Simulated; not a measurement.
According to the unnamed program at the PBE level (PAW), CuAu in the L1₀ or tetragonal B2 structure (P4/mmm) relaxes to a = 2.877 Å, c = 3.624 Å. Cu has 12 nearest neighbours from 2.72 Å (cuboctahedral); Au has 12 nearest neighbours from 2.72 Å (cuboctahedral). Its formation energy from the elements is -0.055 eV/atom, with no fitted shifts.

Electronic character: metallic (no gap). Gap from PBE with spin–orbit coupling: none (metallic).

An equation-of-state fit gives a bulk modulus of 1410 kbar.

Measured, for comparison: a (Å) 2.800 [temperature not stated; as given in Niraj K. Nepal, Santosh Adhikari, Jefferson E. Bates et al., Physical review. B. (2019), arXiv:1905.09348] against 2.877; c (Å) 3.670 [temperature not stated; as given in arXiv:1607.02532] against 3.624; ΔH_f (eV/atom) -0.09 [room temperature; 320 K; as given in Niraj K. Nepal, Santosh Adhikari, Jefferson E. Bates et al., Physical review. B. (2019), arXiv:1905.09348] against -0.05. The calculation is for a static lattice.

The PBE relaxation kept the symmetry of its start. No spin polarisation was allowed. Axis ratios of metals converge slowly with the k-mesh, so a and c are less sure than the volume. The references are the lowest solids computed at this level, not always the standard phases. Scalar-relativistic: spin–orbit coupling is off unless named, which matters more the heavier the elements.

Potentials: the later of the program's two PAW sets.
